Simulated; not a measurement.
Rock-salt SrTe, treated with r²SCAN-D4 (plane waves, PAW).

Settings: plane-wave cutoff 500 eV, 8×8×8 k mesh, gaussian smearing 0.02 eV, scalar-relativistic PAW data made under PBE.

Computed at the level's own relaxed cell.

Question: Give the computed equilibrium volume per atom, lattice parameter a and band gap.

Answer: 
- equilibrium volume per atom: 37.29 Å³/atom
- lattice parameter a: 6.682 Å
- band gap: 2.14 eV (on the SCF k mesh)

Measured, for comparison: equilibrium volume per atom 36.91 Å³/atom (temperature not stated, no zero-point or thermal correction; as tabulated in Roshan et al. (2021), arXiv:2110.13857); lattice constant a 6.659 Å (temperature not stated, no zero-point or thermal correction, our sources range from 6.640 to 6.659; as tabulated in Roshan et al. (2021), arXiv:2110.13857). Computed (rounded) less measured: equilibrium volume per atom +1.0 %, lattice constant a +0.3 % (+0.3 % to +0.6 % over the range).

Spin–orbit coupling is not included; with these elements it can move the gap by several tenths of an eV or more.

Computed values are for the static lattice.
